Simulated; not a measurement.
# NH3 (singlet): correlated methods under varied settings at scale of all distances = 1.778, part 2 of 2

Gaussian basis; the settings change from run to run.

## 5. CCSDT(Q)/B on RHF/6-31G*

The input, in.yaml:

```yaml
crystal:
  periodic: [false, false, false]
  atoms:
    - {symbol: N, position_ang: [0.000616, -0.000126, -0.118555]}
    - {symbol: H, position_ang: [1.668712, 0.023030, 0.557818]}
    - {symbol: H, position_ang: [-0.858064, 1.436998, 0.543188]}
    - {symbol: H, position_ang: [-0.819204, -1.458272, 0.546476]}
basis:
  gaussian: {orbitals: "6-31G*"}
magnetization: {spin_polarized: false}
correlation: {method: ccsdt_q_b, electrons: all}
```

Launch:

```sh
$ dft run in.yaml --threads 1 --pin off --events-out ev --progress --plain --max-ram 2393MiB
```

Output:

```text
Functional definition: HF
  name "HF"
  cite "Fock, Z. Phys. 61, 126 (1930) doi:10.1007/BF01340294"
  parent pbe
  exchange = exact_x
  correlation = 0
378 factors; integrals over basis functions are off by at most 6.6e-8 eV
mean field evaluation 1: about -1515.2032 eV, gradient 1.8e1 eV
mean field evaluation 2: about -1515.2018 eV, gradient 1.8e1 eV
mean field evaluation 4: about -1516.2410 eV, gradient 1.2e0 eV
mean field evaluation 8: about -1516.2563 eV, gradient 2.2e-2 eV
mean field evaluation 16: about -1516.2422 eV, gradient 1.2e0 eV
mean field evaluation 32: about -1512.3827 eV, gradient 3.4e1 eV
mean field evaluation 64: about -1495.5011 eV, gradient 4.9e1 eV
mean field -1516.25614927 eV, -55.7213857304 hartree, gradient 9.4e-7 eV, S^2 0.000000; 3 other end points of the search recorded, 0 dependent functions left out; unrestricted orbitals would lower it
mean field evaluation 96: about -1520.7760 eV, gradient 1.2e-2 eV
mean field evaluation 128: about -1519.5796 eV, gradient 7.5e-1 eV
mean field evaluation 160: about -1516.2561 eV, gradient 2.5e-4 eV
unrestricted determinant -1520.77596768 eV, -55.8874859934 hartree, S^2 2.3225
reference -1516.25614927 eV, -55.7213857304 hartree; 5, 5 occupied and 16, 16 virtual orbitals, 378 factors
second order -7.38331423 eV of doubles, -0.00000000 eV of singles
cycle   1  -7.09809110 eV  change    2.9e-1 eV  update   1.9e-1
cycle   2  -7.82405319 eV  change   -7.3e-1 eV  update   1.5e-1
cycle   3  -8.84388669 eV  change    -1.0e0 eV  update   7.8e-2
cycle   4  -9.04936551 eV  change   -2.1e-1 eV  update   4.0e-2
cycle   5  -9.10573697 eV  change   -5.6e-2 eV  update   2.3e-2
cycle   6  -9.23295485 eV  change   -1.3e-1 eV  update   1.6e-2
cycle   7  -9.25170425 eV  change   -1.9e-2 eV  update   6.9e-3
cycle   8  -9.25979939 eV  change   -8.1e-3 eV  update   2.9e-3
cycle   9  -9.26557328 eV  change   -5.8e-3 eV  update   1.7e-3
cycle  10  -9.26958568 eV  change   -4.0e-3 eV  update   8.2e-4
cycle  11  -9.27135175 eV  change   -1.8e-3 eV  update   3.3e-4
cycle  12  -9.27115747 eV  change    1.9e-4 eV  update   1.6e-4
cycle  13  -9.27118340 eV  change   -2.6e-5 eV  update   7.2e-5
cycle  14  -9.27140177 eV  change   -2.2e-4 eV  update   2.9e-5
cycle  15  -9.27135678 eV  change    4.5e-5 eV  update   1.5e-5
cycle  16  -9.27134612 eV  change    1.1e-5 eV  update   5.9e-6
cycle  17  -9.27132829 eV  change    1.8e-5 eV  update   2.0e-6
cycle  18  -9.27133152 eV  change   -3.2e-6 eV  update   9.4e-7
cycle  19  -9.27133347 eV  change   -2.0e-6 eV  update   5.1e-7
cycle  20  -9.27133386 eV  change   -3.8e-7 eV  update   3.1e-7
perturbative correction -0.03173721 eV, -0.0011663209 hartree
Total energy: -1525.55922034 eV, -56.0632672862 hartree
```

Wall time 1.2 s (1 thread of Arm Neoverse V1, shared host).

From the report: correlation -9.3031 eV; T1 0.052; largest double amplitude 0.27.

## 6. CCSDT on RHF/6-31++G**

Edit in.yaml of step 5 so:

```diff
@@ -8,4 +8,4 @@
 basis:
-  gaussian: {orbitals: "6-31G*"}
+  gaussian: {orbitals: "6-31++G**"}
 magnetization: {spin_polarized: false}
-correlation: {method: ccsdt_q_b, electrons: all}
+correlation: {method: ccsdt, electrons: valence}
```

The command is unchanged.

Output:

```text
Functional definition: HF
  name "HF"
  cite "Fock, Z. Phys. 61, 126 (1930) doi:10.1007/BF01340294"
  parent pbe
  exchange = exact_x
  correlation = 0
645 factors; integrals over basis functions are off by at most 1.3e-7 eV
mean field evaluation 1: about -1515.0666 eV, gradient 2.2e1 eV
mean field evaluation 2: about -1515.0665 eV, gradient 2.2e1 eV
mean field evaluation 4: about -1516.5061 eV, gradient 1.4e0 eV
mean field evaluation 8: about -1516.5283 eV, gradient 2.0e-1 eV
mean field evaluation 16: about -1516.5213 eV, gradient 5.4e-1 eV
mean field evaluation 32: about -1508.5299 eV, gradient 5.9e-3 eV
mean field -1516.53002363 eV, -55.7314504276 hartree, gradient 3.7e-6 eV, S^2 0.000000; 0 other end points of the search recorded, 0 dependent functions left out; unrestricted orbitals would lower it
mean field evaluation 64: about -1515.0666 eV, gradient 1.6e1 eV
mean field evaluation 96: about -1519.6919 eV, gradient 2.2e-4 eV
unrestricted determinant -1520.86184311 eV, -55.8906418573 hartree, S^2 2.3117
1 core orbitals not correlated: weight in the atoms' cores, before any rotation towards them, 1.000 or more for the frozen orbitals, at most 0.000 for the correlated occupied ones
reference -1516.53002363 eV, -55.7314504276 hartree; 4, 4 occupied and 32, 32 virtual orbitals, 645 factors
second order -7.71319116 eV of doubles, -0.00000000 eV of singles
cycle   1  -7.17419655 eV  change    5.4e-1 eV  update   1.9e-1
cycle   2  -7.93962802 eV  change   -7.7e-1 eV  update   1.4e-1
cycle   3  -8.82317062 eV  change   -8.8e-1 eV  update   7.4e-2
cycle   4  -9.06727520 eV  change   -2.4e-1 eV  update   4.1e-2
cycle   5  -9.10718982 eV  change   -4.0e-2 eV  update   2.2e-2
cycle   6  -9.20070605 eV  change   -9.4e-2 eV  update   1.5e-2
cycle   7  -9.24367257 eV  change   -4.3e-2 eV  update   8.1e-3
cycle   8  -9.24644825 eV  change   -2.8e-3 eV  update   3.2e-3
cycle   9  -9.25275789 eV  change   -6.3e-3 eV  update   1.8e-3
cycle  10  -9.25487852 eV  change   -2.1e-3 eV  update   9.5e-4
cycle  11  -9.25624589 eV  change   -1.4e-3 eV  update   5.9e-4
cycle  12  -9.25748704 eV  change   -1.2e-3 eV  update   2.8e-4
cycle  13  -9.25721435 eV  change    2.7e-4 eV  update   1.2e-4
cycle  14  -9.25763774 eV  change   -4.2e-4 eV  update   7.0e-5
cycle  15  -9.25777431 eV  change   -1.4e-4 eV  update   3.5e-5
cycle  16  -9.25780508 eV  change   -3.1e-5 eV  update   1.6e-5
cycle  17  -9.25785786 eV  change   -5.3e-5 eV  update   7.8e-6
cycle  18  -9.25783947 eV  change    1.8e-5 eV  update   4.3e-6
cycle  19  -9.25782828 eV  change    1.1e-5 eV  update   2.3e-6
cycle  20  -9.25782236 eV  change    5.9e-6 eV  update   1.3e-6
cycle  21  -9.25782402 eV  change   -1.7e-6 eV  update   5.8e-7
cycle  22  -9.25782651 eV  change   -2.5e-6 eV  update   3.8e-7
cycle  23  -9.25782678 eV  change   -2.7e-7 eV  update   2.0e-7
Total energy: -1525.78785041 eV, -56.0716692866 hartree
```

Wall time 2.3 s (1 thread of Arm Neoverse V1, shared host).

From the report: correlation -9.2578 eV; T1 0.054; largest double amplitude 0.21.

## 7. CCSDT/cc-pVDZ

Edit in.yaml of step 6 so:

```diff
@@ -8,4 +8,5 @@
 basis:
-  gaussian: {orbitals: "6-31++G**"}
-magnetization: {spin_polarized: false}
-correlation: {method: ccsdt, electrons: valence}
+  gaussian: {orbitals: cc-pVDZ}
+magnetization: {spin_polarized: true, initial_magnetization: 0}
+hamiltonian: {xc: {name: B3LYP}}
+correlation: {method: ccsdt, electrons: valence, diis_vectors: 4}
```

Same command.

Output:

```text
Functional definition: B3LYP
  name "B3LYP"
  cite "Stephens, Devlin, Chabalowski & Frisch, J. Phys. Chem. 98, 11623 (1994) doi:10.1021/j100096a001"
  cite "Becke, Phys. Rev. A 38, 3098 (1988) doi:10.1103/PhysRevA.38.3098"
  cite "Lee, Yang & Parr, Phys. Rev. B 37, 785 (1988) doi:10.1103/PhysRevB.37.785"
  cite "Vosko, Wilk & Nusair, Can. J. Phys. 58, 1200 (1980) doi:10.1139/p80-159"
  parameter a0 = 0.2
  parameter ax = 0.72
  parameter ac = 0.81
  exchange = (1 - a0 - ax)*slater_x + ax*b88_x + a0*exact_x
  correlation = (1 - ac)*vwn_rpa_c + ac*lyp_c
511 factors; integrals over basis functions are off by at most 1.5e-7 eV
mean field evaluation 1: about -1524.4746 eV, gradient 3.0e1 eV
mean field evaluation 2: about -1524.4741 eV, gradient 3.0e1 eV
mean field evaluation 4: about -1523.6280 eV, gradient 3.2e1 eV
mean field evaluation 8: about -1529.0054 eV, gradient 1.2e-2 eV
mean field evaluation 16: about -1529.0253 eV, gradient 2.5e-1 eV
mean field evaluation 32: about -1529.3576 eV, gradient 6.2e-1 eV
mean field -1529.38682803 eV, -56.2039292744 hartree, gradient 8.0e-7 eV, S^2 1.003185; 4 other end points of the search recorded, 0 dependent functions left out
1 core orbitals not correlated: weight in the atoms' cores, before any rotation towards them, 1.000 or more for the frozen orbitals, at most 0.000 for the correlated occupied ones
reference -1518.85230725 eV, -55.8167927765 hartree; 4, 4 occupied and 24, 24 virtual orbitals, 511 factors
second order -5.11878346 eV of doubles, -0.65081403 eV of singles
cycle   1  -5.49926346 eV  change    3.0e-1 eV  update   1.2e-1
cycle   2  -5.96821697 eV  change   -4.7e-1 eV  update   7.7e-2
cycle   3  -6.35619783 eV  change   -3.9e-1 eV  update   4.3e-2
cycle   4  -6.38603395 eV  change   -3.0e-2 eV  update   3.6e-2
cycle   5  -6.56074641 eV  change   -1.7e-1 eV  update   3.3e-2
cycle   6  -6.66996618 eV  change   -1.1e-1 eV  update   2.4e-2
cycle   7  -6.80181447 eV  change   -1.3e-1 eV  update   1.7e-2
cycle   8  -6.83188339 eV  change   -3.0e-2 eV  update   1.1e-2
cycle   9  -6.90005070 eV  change   -6.8e-2 eV  update   8.2e-3
cycle  10  -6.91234492 eV  change   -1.2e-2 eV  update   4.7e-3
cycle  11  -6.91705723 eV  change   -4.7e-3 eV  update   2.9e-3
cycle  12  -6.91393447 eV  change    3.1e-3 eV  update   1.9e-3
cycle  13  -6.91497966 eV  change   -1.0e-3 eV  update   1.2e-3
cycle  14  -6.92251585 eV  change   -7.5e-3 eV  update   1.0e-3
cycle  15  -6.92593037 eV  change   -3.4e-3 eV  update   6.3e-4
cycle  16  -6.92818738 eV  change   -2.3e-3 eV  update   3.6e-4
cycle  17  -6.92773876 eV  change    4.5e-4 eV  update   2.7e-4
cycle  18  -6.92742843 eV  change    3.1e-4 eV  update   2.1e-4
cycle  19  -6.92587735 eV  change    1.6e-3 eV  update   1.7e-4
cycle  20  -6.92542116 eV  change    4.6e-4 eV  update   1.0e-4
cycle  21  -6.92527962 eV  change    1.4e-4 eV  update   7.2e-5
cycle  22  -6.92518790 eV  change    9.2e-5 eV  update   4.4e-5
cycle  23  -6.92513368 eV  change    5.4e-5 eV  update   3.3e-5
cycle  24  -6.92503929 eV  change    9.4e-5 eV  update   2.2e-5
cycle  25  -6.92503450 eV  change    4.8e-6 eV  update   1.2e-5
cycle  26  -6.92504246 eV  change   -8.0e-6 eV  update   8.4e-6
cycle  27  -6.92505434 eV  change   -1.2e-5 eV  update   6.1e-6
cycle  28  -6.92507615 eV  change   -2.2e-5 eV  update   4.4e-6
cycle  29  -6.92507197 eV  change    4.2e-6 eV  update   2.3e-6
cycle  30  -6.92507814 eV  change   -6.2e-6 eV  update   1.3e-6
cycle  31  -6.92507884 eV  change   -7.0e-7 eV  update   9.0e-7
cycle  32  -6.92507985 eV  change   -1.0e-6 eV  update   5.1e-7
cycle  33  -6.92508169 eV  change   -1.8e-6 eV  update   4.1e-7
cycle  34  -6.92508321 eV  change   -1.5e-6 eV  update   3.1e-7
cycle  35  -6.92508381 eV  change   -6.0e-7 eV  update   2.5e-7
cycle  36  -6.92508493 eV  change   -1.1e-6 eV  update   2.1e-7
cycle  37  -6.92508557 eV  change   -6.5e-7 eV  update   1.7e-7
cycle  38  -6.92508601 eV  change   -4.3e-7 eV  update   1.4e-7
cycle  39  -6.92508640 eV  change   -4.0e-7 eV  update   1.2e-7
WARN: the results are in doubt because among natural orbitals full CI differs from the method by -0.120 eV
Total energy: -1525.77739366 eV, -56.0712850078 hartree
In doubt: among natural orbitals full CI differs from the method by -0.120 eV
```

It took 4.8 s on 1 thread of Arm Neoverse V1, shared host.

From the report: ⟨S²⟩ of the determinant 1.003 (pure singlet: 0.00); correlation -6.9251 eV; T1 0.082; largest double amplitude 0.25. The determinant is far from a pure spin state, so its energy mixes those of several spin states (harmless only where they are near-degenerate, as at dissociation). The orbitals are Kohn-Sham ones, so correlation energy and T1 don't compare with those on Hartree-Fock orbitals. Mind the lines of doubt at the end of the log.

## 8. The runs in one table

 † marks a result that the program doubts.

| level | correlated | functions | energy (eV) | time |
| --- | --- | --- | --- | --- |
| BCCD on RHF/def2-mTZVP | valence | 28 | -1525.5595 | 0.42 s |
| NEVPT2(8,6)/def2-SVP † | outside noble gas | 29 | -1522.6799 | 0.84 s |
| CCSDT(Q)/B on UHF/6-31G (relativity set) † | outside noble gas | 15 | -1524.4216 | 3.1 s |
| CCSDT(Q)/B on RHF/6-31G* | all | 21 | -1525.5592 | 1.2 s |
| CCSDT on RHF/6-31++G** | valence | 37 | -1525.7879 | 2.3 s |
| CCSDT/cc-pVDZ (on B3LYP orbitals) † | valence | 29 | -1525.7774 | 4.8 s |

## 9. Summary of results

What follows sums up all 2 parts.

| quantity | value |
| --- | --- |
| runs | 6 |
| quickest | BCCD on RHF/def2-mTZVP, 0.42 s |
| slowest | CCSDT/cc-pVDZ (on B3LYP orbitals) †, 4.8 s |

**Reading.** Total energies in different bases, with other cores or another treatment of relativity can't be set against each other. CCSDT/cc-pVDZ (on B3LYP orbitals) † took 12 times as long as BCCD on RHF/def2-mTZVP; the jobs differ in more than the method.
